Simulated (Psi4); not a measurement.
# H2CO (formaldehyde) at HSE06/def2-TZVPP

What is the energy change on altering one bond length of H2CO (formaldehyde) at HSE06/def2-TZVPP? 

The calculation is run with Psi4 1.11.

**Experimental background.**

From NIST CCCBDB, for the gas: dipole moment 2.33 D.

The results are compared with them further down.

### Step 1. The structure to begin with

The species is H2CO (4 atoms), meant as a singlet with charge 0. As SMILES, `C=O`. The shape is that of a PBE0-D4/def2-TZVP optimisation.

Bond lengths: C1–O2 1.195 Å, C1–H3 1.109 Å, C1–H4 1.109 Å. Angles: O2–C1–H3 122.0°, O2–C1–H4 122.0°, H3–C1–H4 116.0°.

### Step 2. A single-point energy at HSE06/def2-TZVPP

input.dat

```
memory 1600 MB

molecule mol {
  0 1
  C     -0.00529123    -0.00415740    -0.00623610
  O      1.30769048     1.02876690     1.51423754
  H     -1.02952279     1.05767971    -1.49382850
  H     -0.27268748    -2.08228922    -0.01417295
  units au
  symmetry c1
}

set {
  basis def2-TZVPP
  reference rks
  puream true
  e_convergence 1e-09
  d_convergence 1e-08
  scf_type pk
  dft_radial_points 99
  dft_spherical_points 590
}

energy_value, wavefunction = energy("hse06", return_wfn=True)
oeprop(wavefunction, "MULLIKEN_CHARGES", "QUADRUPOLE", "WIBERG_LOWDIN_INDICES", title="HSE06")
```

Command:

```bash
psi4 -n 1 input.dat output.dat
```

output.dat:

```text
[...]
  Running in c1 symmetry.
[...]
  Nuclear repulsion =   31.458073210444926
[...]
  Multiplicity = 1
[...]
  Nalpha       = 8
  Nbeta        = 8
[...]
    Number of basis functions: 90
[...]
   @RKS iter   1:  -114.31132437828337   -3.51243e-01   5.99594e-03 DIIS/ADIIS
[...]
   @RKS iter  10:  -114.43008234953120   -7.67386e-13   1.18231e-09 DIIS
[...]
    Orbital Energies [Eh]
    ---------------------
    Doubly Occupied:
       1A    -19.211158     2A    -10.307328     3A     -1.082959
       4A     -0.640823     5A     -0.501677     6A     -0.459284
       7A     -0.408611     8A     -0.272478
[...]
  @RKS Final Energy:  -114.43008234953120
   => Energetics <=
    Nuclear Repulsion Energy =             31.4580732104449261
    One-Electron Energy =                -217.8482113010778676
    Two-Electron Energy =                  83.2824448376696296
    DFT Exchange-Correlation Energy =     -11.3223890965678855
    Empirical Dispersion Energy =           0.0000000000000000
    VV10 Nonlocal Energy =                  0.0000000000000000
    Total Energy =                       -114.4300823495312045
[...]
 Multipole Moments:
 ------------------------------------------------------------------------------------
     Multipole            Electronic (a.u.)      Nuclear  (a.u.)        Total (a.u.)
 ------------------------------------------------------------------------------------
 L = 1.  Multiply by 2.5417464519 to convert [e a0] to [Debye]
 Dipole X            :          0.7612472           -1.2903665           -0.5291193
 Dipole Y            :          0.5990016           -1.0152113           -0.4162098
 Dipole Z            :          0.8814557           -1.4941846           -0.6127289
 Magnitude           :                                                    0.9102937
 L = 2.  Multiply by 1.3450342976 to convert [e a0^2] to [Debye ang]
 Quadrupole XX       :        -18.4093321            9.7119151           -8.6974171
 Quadrupole XY       :         -6.2753675            6.2270580           -0.0483095
[...]
  Mulliken Charges: (a.u.)
   Center  Symbol    Alpha    Beta     Spin     Total
       1     C     2.94144  2.94144  0.00000  0.11711
       2     O     4.12511  4.12511  0.00000 -0.25023
       3     H     0.46672  0.46672  0.00000  0.06657
       4     H     0.46673  0.46673  0.00000  0.06654
   Total alpha =  8.00000, Total beta =  8.00000, Total charge = -0.00000
  Wiberg Bond Indices using Orthogonal Lowdin Orbitals:
[...]
```

Run time: 17 s. Hardware: 1 thread of AMD EPYC 9B14 (Zen 4), shared host; peak memory 0.95 GiB.

### Step 3. The distorted shape: energy and gradient at HSE06/def2-TZVPP

input.in

```
memory 1600 mb

molecule m {
  0 1
  C      0.159805    -0.170776     0.232868
  O      0.854605     0.375824     1.037468
  H     -0.544800     0.559700    -0.790500
  H      0.018305    -1.270476     0.228668
  units angstrom
  symmetry c1
}

set {
  basis                def2-TZVPP
  puream               true
  e_convergence        1e-09
  d_convergence        1e-08
  scf_type             pk
  dft_radial_points    99
  dft_spherical_points 590
}

result, w = gradient("hse06", return_wfn=True)
```

Command:

```bash
psi4 input.in input.out -n 1
```

input.out:

```text
[...]
  Running in c1 symmetry.
[...]
  Nuclear repulsion =   30.492683577380063
[...]
  Multiplicity = 1
[...]
  Nalpha       = 8
  Nbeta        = 8
[...]
    Number of basis functions: 90
[...]
   @RKS iter   1:  -114.26535760099213   -3.85802e-01   6.22924e-03 ADIIS/DIIS
[...]
   @RKS iter  10:  -114.39660058492835   -1.93694e-11   7.08898e-09 DIIS
[...]
    Orbital Energies [Eh]
    ---------------------
    Doubly Occupied:
       1A    -19.227153     2A    -10.336740     3A     -1.094219
       4A     -0.621764     5A     -0.484882     6A     -0.452983
       7A     -0.417990     8A     -0.272848
[...]
  @RKS Final Energy:  -114.39660058492835
   => Energetics <=
    Nuclear Repulsion Energy =             30.4926835773800633
    One-Electron Energy =                -215.8539928560091141
    Two-Electron Energy =                  82.2122851751386463
    DFT Exchange-Correlation Energy =     -11.2475764814379424
    Empirical Dispersion Energy =           0.0000000000000000
    VV10 Nonlocal Energy =                  0.0000000000000000
    Total Energy =                       -114.3966005849283505
[...]
 Multipole Moments:
 ------------------------------------------------------------------------------------
     Multipole            Electronic (a.u.)      Nuclear  (a.u.)        Total (a.u.)
 ------------------------------------------------------------------------------------
 L = 1.  Multiply by 2.5417464519 to convert [e a0] to [Debye]
 Dipole X            :          1.0239063           -1.4325391           -0.4086328
 Dipole Y            :          0.3470194           -0.8678181           -0.5207986
 Dipole Z            :          1.2596691           -1.7006766           -0.4410075
 Magnitude           :                                                    0.7954242
[...]
  -Total Gradient:
     Atom            X                  Y                   Z
    ------   -----------------  -----------------  -----------------
       1        0.018180713535    -0.045012021314     0.030619855698
       2        0.016156585505     0.008746770565     0.019353277383
       3       -0.037413878163     0.040523151329    -0.054617742423
       4        0.003068856301    -0.004261519528     0.004635269275
[...]
```

Wall time 23 s (1 thread of AMD EPYC 9B14 (Zen 4), shared host); peak memory 0.94 GiB.

### Step 4. Summary of results

Level: HSE06/def2-TZVPP.

| quantity | value |
| --- | --- |
| first shape: total energy | -114.43008 Eh |
| first shape: dipole moment | 2.31 D |
| first shape: HOMO energy | -7.41 eV |
| first shape: LUMO energy | -1.66 eV |
| first shape: HOMO–LUMO gap | 5.76 eV |
| distorted shape: total energy | -114.39660 Eh |
| distorted shape: dipole moment | 2.02 D |
| distorted shape: HOMO energy | -7.42 eV |
| distorted shape: LUMO energy | -1.76 eV |
| distorted shape: HOMO–LUMO gap | 5.67 eV |
| distorted shape: largest force on an atom | 3.991 eV/Å |
| energy change with the C1–H3 bond stretched from 1.109 to 1.441 Å | 0.911 eV |

In words: With the C1–H3 bond stretched from 1.109 to 1.441 Å the energy rises by 0.91 eV (87.9 kJ/mol). The first shape isn't relaxed at this level, so the change isn't measured from a minimum. Experiment gives 2.33 D for the dipole moment (NIST CCCBDB), so the computed value is 0.02 D (0.7 %) too low.
